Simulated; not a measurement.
Rock-salt RbF, relaxed (plane waves) with several semilocal functionals. Each gives its own volume and its own bulk modulus:

```json
[
 {"level": "LDA", "V0 (Å³/atom)": "20.387", "bulk modulus B0 (GPa)": "38.33", "ln V0": "3.0149", "ln B0": "3.6462"},
 {"level": "PBEsol", "V0 (Å³/atom)": "22.062", "bulk modulus B0 (GPa)": "28.96", "ln V0": "3.0939", "ln B0": "3.3659"},
 {"level": "PBE", "V0 (Å³/atom)": "23.685", "bulk modulus B0 (GPa)": "24.60", "ln V0": "3.1648", "ln B0": "3.2027"}
]
```

Q: Fit a straight line to ln B0 against ln V0. What does it predict for r²SCAN, whose volume is 22.377 Å³/atom?

A: With x = ln V0 and y = ln B0: means 3.09120 and 3.40493; Σ(Δx Δy) = -0.03340, Σ(Δx²) = 0.01125, so the slope is -2.97. At x = 3.1080 the line gives y = 3.40493 + (-2.97) × (3.1080 − 3.09120) = 3.3550, or 28.65 GPa. The run with r²SCAN gives 30.20 GPa, +5.4 % from the line. The rows used scatter about it by up to 3.1 %, while the largest value lies 56 % above the smallest. For comparison, PBE's own equation of state has B′ = 4.9, the slope −d ln B/d ln V at a fixed functional; the two needn't agree, since functionals also differ at one volume.

Measured: 30.1 GPa (measured, 4 K, zero-point motion not removed; as tabulated in Doll and Stoll (1998), arXiv:cond-mat/9801031).

The program's density-functional and Hartree–Fock values are scalar-relativistic unless marked +SOC, with PAW data made under PBE.

The program is a first-principles code.
